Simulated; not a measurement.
# CH₄Si+ (quartet): inputs that go wrong

3 inputs are run for CH₄Si+ (quartet) as typed; the log has to tell whether the result can be used and what must change.

The runs use an electronic-structure code, Gaussian basis; the settings change from run to run.

17 further runs of the same task are left out: 4 that didn't finish, 13 set aside as unsound or not needed. Runs told in other sessions of the task aren't counted.

## 1. The geometry

The geometry is a PBE0/def2-TZVP stationary point (not a proven minimum) of the parent state, kept for this charge and spin.

6 atoms, charge 1, spin multiplicity 4.

Atoms are counted from 1 here; the program's logs count them from 0.

Bond lengths: Si1–C2 1.885 Å, Si1–H3 1.491 Å, C2–H4 1.091 Å, C2–H5 1.093 Å, C2–H6 1.093 Å. Angles: C2–Si1–H3 119.0°, Si1–C2–H4 109.8°, Si1–C2–H5 110.6°, Si1–C2–H6 110.6°, H4–C2–H5 108.2°, H4–C2–H6 108.2°, H5–C2–H6 109.3°.

## 2. Attempt 1

in.yaml reads:

```yaml
crystal:
  periodic: [false, false, false]
  atoms:
    - {symbol: Si, position_ang: [0.000000, -0.086402, 0.646481]}
    - {symbol: C, position_ang: [0.000000, 0.079187, -1.230736]}
    - {symbol: H, position_ang: [0.000000, 1.148798, 1.480897]}
    - {symbol: H, position_ang: [0.000000, -0.911108, -1.689492]}
    - {symbol: H, position_ang: [0.890815, 0.613122, -1.569773]}
    - {symbol: H, position_ang: [-0.890815, 0.613122, -1.569773]}
basis:
  gaussian: {orbitals: STO-3G}
total_charge: 1
magnetization: {spin_polarized: false, initial_magnetization: 3}
correlation: {method: sc_nevpt2, electrons: all, active_space: {window: {electrons: 3, orbitals: 4}}}
accuracy: high
output: {forces: true}
```

Launch:

```
$ dft run in.yaml --threads 1 --pin off --events-out ev --progress --plain --max-ram 2393MiB
```

Output:

```text
Functional definition: HF
  name "HF"
  cite "Fock, Z. Phys. 61, 126 (1930) doi:10.1007/BF01340294"
  parent pbe
  exchange = exact_x
  correlation = 0
310 factors; integrals over basis functions are off by at most 1.9e-8 eV
mean field evaluation 1: about -8840.3736 eV, gradient 8.1e0 eV
mean field evaluation 2: about -8840.4214 eV, gradient 8.1e0 eV
mean field evaluation 4: about -8841.0141 eV, gradient 1.0e0 eV
mean field evaluation 8: about -8841.0768 eV, gradient 4.7e-2 eV
mean field evaluation 16: about -8841.0765 eV, gradient 2.4e-8 eV
mean field -8841.07650207 eV, -324.9035687540 hartree, gradient 2.4e-8 eV, S^2 3.750000; 0 other end points of the search recorded, 0 dependent functions left out
reference -8841.07650207 eV, -324.9035687540 hartree; 13, 10 occupied and 5, 8 virtual orbitals, 310 factors
state -8841.07650207 eV, -324.9035687540 hartree
state -8841.07650207 eV, -324.9035687540 hartree; corrected -8843.05546255 eV, -324.9762942104 hartree
WARN: 1 active orbitals are nearly empty or full. The corrections depend on them more than the energy does, and are more stable in an active space without them
the calculation of the forces begins
Error: an active orbital is full or empty, and SC-NEVPT2 has no forces then: leave it out of the active space
```

Wall time 0.24 s (1 thread of AMD EPYC 7B13, shared host).

**Diagnosis.** The run stopped with an error. It says: «an active orbital is full or empty, and SC-NEVPT2 has no forces then: leave it out of the active space». Cure: drop the forces, or choose an active space whose orbitals are all partly filled.

## 3. Attempt 2

in.yaml reads:

```yaml
crystal:
  periodic: [false, false, false]
  atoms:
    - {symbol: Si, position_ang: [0.000000, -0.086402, 0.646481]}
    - {symbol: C, position_ang: [0.000000, 0.079187, -1.230736]}
    - {symbol: H, position_ang: [0.000000, 1.148798, 1.480897]}
    - {symbol: H, position_ang: [0.000000, -0.911108, -1.689492]}
    - {symbol: H, position_ang: [0.890815, 0.613122, -1.569773]}
    - {symbol: H, position_ang: [-0.890815, 0.613122, -1.569773]}
basis:
  gaussian: {orbitals: STO-3G}
total_charge: 1
correlation: {active_space: {window: {electrons: 5, orbitals: 5}}}
accuracy: high
magnetization: {spin_polarized: true, initial_magnetization: 3}
```

Launched as before.

Output:

```text
Error: invalid value for `correlation.active_space`: it starts from restricted Hartree–Fock orbitals; set hamiltonian.xc: hf without magnetization.spin_polarized
```

Wall time 0.03 s (1 thread of AMD EPYC 7B13, shared host).

What is wrong: The run was refused. An active space is asked on unrestricted orbitals. Cure: drop spin_polarized: true.

## 4. Attempt 3

in.yaml reads:

```yaml
crystal:
  periodic: [false, false, false]
  atoms:
    - {symbol: Si, position_ang: [0.000000, -0.086402, 0.646481]}
    - {symbol: C, position_ang: [0.000000, 0.079187, -1.230736]}
    - {symbol: H, position_ang: [0.000000, 1.148798, 1.480897]}
    - {symbol: H, position_ang: [0.000000, -0.911108, -1.689492]}
    - {symbol: H, position_ang: [0.890815, 0.613122, -1.569773]}
    - {symbol: H, position_ang: [-0.890815, 0.613122, -1.569773]}
basis:
  gaussian: {orbitals: def2-mTZVP}
total_charge: 1
magnetization: {spin_polarized: false, initial_magnetization: 3}
correlation: {active_space: {window: {electrons: 5, orbitals: 5}, states: [{multiplicity: 4, weights: [1, 1]}], root: 2}}
accuracy: high
```

Launched as before.

Output:

```text
Error: the active space averages no state 2, counted from zero
```

Wall time 0.03 s (1 thread of AMD EPYC 7B13, shared host).

**Diagnosis.** The run was refused. The root asked for lies beyond the states averaged. Fix: average more states or name a lower root.

## 5. Summary

```
attempt                   level                ended                                                                                                   cause    time
      1      NEVPT2(3,4)/STO-3G  stopped by an error  an active orbital is full or empty, and SC-NEVPT2 has no forces then: leave it out of the active space  0.24 s
      2      CASSCF(5,5)/STO-3G              refused                                                       an active space is asked on unrestricted orbitals  0.03 s
      3  CASSCF(5,5)/def2-mTZVP              refused                                                      the root asked for lies beyond the states averaged  0.03 s
```

1 stopped by an error, 2 refused.
